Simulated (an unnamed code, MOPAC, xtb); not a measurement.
Diatomic CH, multiplicity 2 (the spin of the measured ground state). The T1 diagnostic near the minimum is 0.109, so single-reference values are doubtful.

Constants: fifth-degree fit in 1/R to seven points, most abundant isotopes. Runs in def2 and cc sets follow the lowest solution found near the PBE0 minimum.

Cores are frozen in the correlated methods. CBS(a, b) extrapolates the correlation energy as X⁻³ and adds the Hartree–Fock energy of set b. The state that PM6 reach isn't checked.

Programs: unnamed code; MOPAC for PM6 (differences of heats of formation); xtb for the GFN methods. Values without a source in brackets are computed. The GFN methods have no spin term and hold the electronic entropy of 300 K.

D_e counts from each atom's lowest state at the same level, without counterpoise or zero-point energy.

```json
[
 {"level": "PM6", "r_e (Å)": "1.075", "ω_e (cm⁻¹)": "…", "ω_e x_e (cm⁻¹)": "19", "D_e (eV)": "-", "dipole (D)": "-"},
 {"level": "GFN1-xTB", "r_e (Å)": "1.096", "ω_e (cm⁻¹)": "3040", "ω_e x_e (cm⁻¹)": "41", "D_e (eV)": "-", "dipole (D)": "-"},
 {"level": "PBE/def2-TZVPP", "r_e (Å)": "1.135", "ω_e (cm⁻¹)": "2727", "ω_e x_e (cm⁻¹)": "60", "D_e (eV)": "3.67", "dipole (D)": "1.40"},
 {"level": "CCSD/aug-cc-pVQZ", "r_e (Å)": "1.119", "ω_e (cm⁻¹)": "2868", "ω_e x_e (cm⁻¹)": "62", "D_e (eV)": "3.56", "dipole (D)": "-"},
 {"level": "CCSD/def2-QZVPP", "r_e (Å)": "1.119", "ω_e (cm⁻¹)": "2868", "ω_e x_e (cm⁻¹)": "62", "D_e (eV)": "3.55", "dipole (D)": "-"},
 {"level": "CCSD(T)/def2-TZVPP", "r_e (Å)": "1.122", "ω_e (cm⁻¹)": "2840", "ω_e x_e (cm⁻¹)": "64", "D_e (eV)": "3.53", "dipole (D)": "-"},
 {"level": "CCSD(T)/aug-cc-pVQZ", "r_e (Å)": "1.121", "ω_e (cm⁻¹)": "2847", "ω_e x_e (cm⁻¹)": "63", "D_e (eV)": "3.60", "dipole (D)": "-"},
 {"level": "CCSD(T)/CBS(aug-cc-pVTZ, aug-cc-pVQZ)", "r_e (Å)": "…", "ω_e (cm⁻¹)": "…", "ω_e x_e (cm⁻¹)": "63", "D_e (eV)": "-", "dipole (D)": "-"}
]
```

Q: Complete the blanks.

A: 
- CCSD(T)/CBS(aug-cc-pVTZ, aug-cc-pVQZ), r_e (Å): 1.120
- CCSD(T)/CBS(aug-cc-pVTZ, aug-cc-pVQZ), ω_e (cm⁻¹): 2852
- PM6, ω_e (cm⁻¹): 2632

Measured for the ground state: r_e 1.1199 Å [Huber and Herzberg (1979), NIST Chemistry WebBook]. ω_e 2860.8 cm-1, ω_e x_e 64.439 cm-1, B_e 14.46 cm-1, α_e 0.53654 cm-1 [Irikura, J. Phys. Chem. Ref. Data 36, 389 (2007)]. D_0 3.469 eV [from 0 K enthalpies of formation in NIST CCCBDB]. dipole 1.46 D [compilation of Liu, Meijer and Pérez-Ríos].

Doubts at one or more of the structures used: a spin-contaminated determinant (CCSD/aug-cc-pVQZ, CCSD/def2-QZVPP, CCSD(T)/def2-TZVPP, CCSD(T)/aug-cc-pVQZ, CCSD(T)/CBS(aug-cc-pVTZ, aug-cc-pVQZ)); T1 above 0.05 (CCSD/aug-cc-pVQZ, CCSD/def2-QZVPP, CCSD(T)/def2-TZVPP, CCSD(T)/aug-cc-pVQZ, CCSD(T)/CBS(aug-cc-pVTZ, aug-cc-pVQZ)).
